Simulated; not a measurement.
Results of PBE (plane waves, PAW) for tetradymite Bi2Se3.

Numerical settings: plane-wave cutoff 520 eV, 10×10×10 k mesh, Fermi–Dirac smearing 0.01 eV, scalar-relativistic PAW data made under PBE.

Properties against volume:

Shape and atoms are relaxed at each volume.

| V (Å³/atom) | P (GPa) | direct gap at Γ (eV) | c (Å) | a (Å) |
|---|---|---|---|---|
| 30.528 | 0.35 | 0.509 | 30.223 | 4.183 |
| 31.164 | 0.14 | 0.618 | 30.793 | 4.187 |
| 31.800 | 0.01 | 0.721 | 31.380 | 4.190 |
| 32.436 | -0.06 | 0.816 | 31.995 | 4.190 |
| 33.072 | -0.08 | 0.900 | 32.626 | 4.190 |

A straight line through the gaps at Γ against ln V gives a volume deformation potential dE_g(Γ)/d ln V of 4.9 eV: without spin–orbit coupling, the gap at Γ narrows under compression.

Measured, for comparison: band gap 0.3 eV (temperature not stated, not corrected to a static lattice; as tabulated in Park and Ryu (2016), arXiv:1610.06451).

Note: the cell comes from a level without a dispersion term, which matters for the spacing of layers, chains or molecules.

Spin–orbit coupling is not included; with these elements it can move the gap by several tenths of an eV or more. In real Bi2Se3, a topological insulator, it inverts the band edges at Γ, so neither the gap at Γ nor the sign of its change with volume can be carried over from this table.
